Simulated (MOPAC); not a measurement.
Job for MOPAC: AM1 on H3Si (SMILES [SiH3]), 2S+1 = 2, a point of a bond scan (R = 1.779 Å).

```
AM1 1SCF PRECISE CHARGE=0 UHF MS=0.5 THREADS=1
H3Si

Si    -0.00039066 1     0.00003853 1     0.08029000 1
H     -0.68912948 1     1.54578203 1    -0.46978789 1
H      1.40562591 1    -0.14536868 1    -0.36778657 1
H     -0.82581695 1    -1.14332879 1    -0.37816514 1
```

It printed:

```
*******************************************************************************
 **                                                                           **
 **                              MOPAC v23.2.5                                **
 **                                                                           **
 *******************************************************************************
 ** MOPAC's Digital Object Identifier: https://doi.org/10.5281/zenodo.6511958 **
 **                                                                           **
 ** Please cite the open-source release paper for use of this MOPAC version:  **
 ** J. E. Moussa and J. J. P. Stewart (2026)                                  **
 ** MOPAC: An open-source semiempirical molecular orbital program             **
 ** J. Open Source Softw., 11(119), 8025, https://doi.org/10.21105/joss.08025 **
 *******************************************************************************

                              AM1 CALCULATION RESULTS

 *******************************************************************************
 *  AM1        - The AM1 Hamiltonian to be used
 *  UHF        - UNRESTRICTED HARTREE-FOCK CALCULATION
 *
 *
 *
 *                 CHARGE ON SYSTEM = 0
 *
 *
 *
 *  MS=        - IN MECI, MAGNETIC COMPONENT OF SPIN =  0.5
 *  PRECISE    - TIGHTER CRITERIA TO BE USED
 *  1SCF       - DO 1 SCF AND THEN STOP
 *  THREADS=1  - MULTI-THREADING NOT USED
 *  T=         - A TIME OF 172800.0 SECONDS REQUESTED
 *  DUMP=N     - RESTART FILE WRITTEN EVERY 7200.0 SECONDS REQUESTED
 *******************************************************************************
AM1 1SCF PRECISE CHARGE=0 UHF MS=0.5 THREADS=1
 H3Si

   ATOM   CHEMICAL          X               Y               Z
  NUMBER   SYMBOL      (ANGSTROMS)     (ANGSTROMS)     (ANGSTROMS)

     1      Si         -0.00039066  *   0.00003853  *   0.08029000  *
     2       H         -0.68912948  *   1.54578203  *  -0.46978789  *
     3       H          1.40562591  *  -0.14536868  *  -0.36778657  *
     4       H         -0.82581695  *  -1.14332879  *  -0.37816514  *



          CARTESIAN COORDINATES

    NO.       ATOM           X           Y           Z

     1        Si         -0.0004      0.0000      0.0803
     2         H         -0.6891      1.5458     -0.4698
     3         H          1.4056     -0.1454     -0.3678
     4         H         -0.8258     -1.1433     -0.3782

  H: (AM1): M.J.S. DEWAR ET AL, J. AM. CHEM. SOC. 107 3902-3909 (1985)
 Si: (AM1): M.J.S.DEWAR, C. JIE, ORGANOMETALLICS, 6, 1486-1490 (1987).

           Empirical Formula: H3 Si  =     4 atoms



      MOLECULAR POINT GROUP   :   Cs


          UHF CALCULATION, NO. OF ALPHA ELECTRONS =    4
                           NO. OF BETA  ELECTRONS =    3

 -------------------------------------------------------------------------------
 AM1 1SCF PRECISE CHARGE=0 UHF MS=0.5 THREADS=1
 H3Si



     1SCF WAS SPECIFIED, SO BFGS WAS NOT USED
     SCF FIELD WAS ACHIEVED


                              AM1 CALCULATION
                                                       MOPAC v23.2.5 Linux




          FINAL HEAT OF FORMATION =         40.04193 KCAL/MOL =     167.53545 KJ/MOL


          COSMO AREA              =         79.92 SQUARE ANGSTROMS
          COSMO VOLUME            =         65.62 CUBIC ANGSTROMS

          IONIZATION POTENTIAL    =          9.289628 EV
          ALPHA SOMO LUMO (EV)    =         -9.290  1.021
          BETA  SOMO LUMO (EV)    =        -11.507 -0.827
          NO. OF ALPHA ELECTRONS  =          4
          NO. OF BETA  ELECTRONS  =          3
          MOLECULAR WEIGHT        =         31.1092         POINT GROUP:  Cs

          MOLECULAR DIMENSIONS (Angstroms)

            Atom       Atom       Distance
            H     4    H     2     2.69414
            H     3    H     2     2.17844
            H     2   Si     1     0.48140


          SCF CALCULATIONS        =          1





   ATOM   CHEMICAL          X               Y               Z
  NUMBER   SYMBOL      (ANGSTROMS)     (ANGSTROMS)     (ANGSTROMS)

     1      Si         -0.00039066  *   0.00003853  *   0.08029000  *
     2       H         -0.68912948  *   1.54578203  *  -0.46978789  *
     3       H          1.40562591  *  -0.14536868  *  -0.36778657  *
     4       H         -0.82581695  *  -1.14332879  *  -0.37816514  *

                             CARTESIAN COORDINATES

   1   Si       -0.000390660     0.000038530     0.080290000
   2    H       -0.689129480     1.545782030    -0.469787890
   3    H        1.405625910    -0.145368680    -0.367786570
   4    H       -0.825816950    -1.143328790    -0.378165140


           Empirical Formula: H3 Si  =     4 atoms



      MOLECULAR POINT GROUP   :   Cs


          ALPHA EIGENVALUES
 -14.83519 -12.30254 -11.46834  -9.28963   1.02061   1.58559   1.85447


           BETA EIGENVALUES
 -14.35817 -12.23608 -11.50668  -0.82661   1.14147   1.86933   2.16450


              NET ATOMIC CHARGES AND DIPOLE CONTRIBUTIONS

  ATOM NO.   TYPE          CHARGE      No. of ELECS.   s-Pop       p-Pop
    1         Si           0.367030        3.6330     0.99698     2.63599
    2          H          -0.086062        1.0861     1.08606
    3          H          -0.140484        1.1405     1.14048
    4          H          -0.140484        1.1405     1.14048
 DIPOLE           X         Y         Z       TOTAL
 POINT-CHG.    -0.107     0.231     0.839     0.877
 HYBRID         0.084    -0.182    -0.587     0.620
 SUM           -0.023     0.049     0.252     0.258


          ATOMIC ORBITAL ELECTRON POPULATIONS

     Atom    s        px        py        pz
    1 Si   0.99698   0.86095   0.87842   0.89663
    2  H   1.08606
    3  H   1.14048
    4  H   1.14048


                    (SZ)    =    0.500000
                    (S**2)  =    0.781271


          ATOMIC ORBITAL SPIN POPULATIONS

    Atom   Total    s     px     py     pz
         Atomic
    1 Si  1.2786  0.284  0.087  0.116  0.791
    2  H -0.1363 -0.136
    3  H -0.0712 -0.071
    4  H -0.0712 -0.071

 **********************
 *                    *
 * JOB ENDED NORMALLY *
 *                    *
 **********************




 == MOPAC DONE ==
```

The run finished.

Cost: about 0.010 core-seconds (a rough figure).
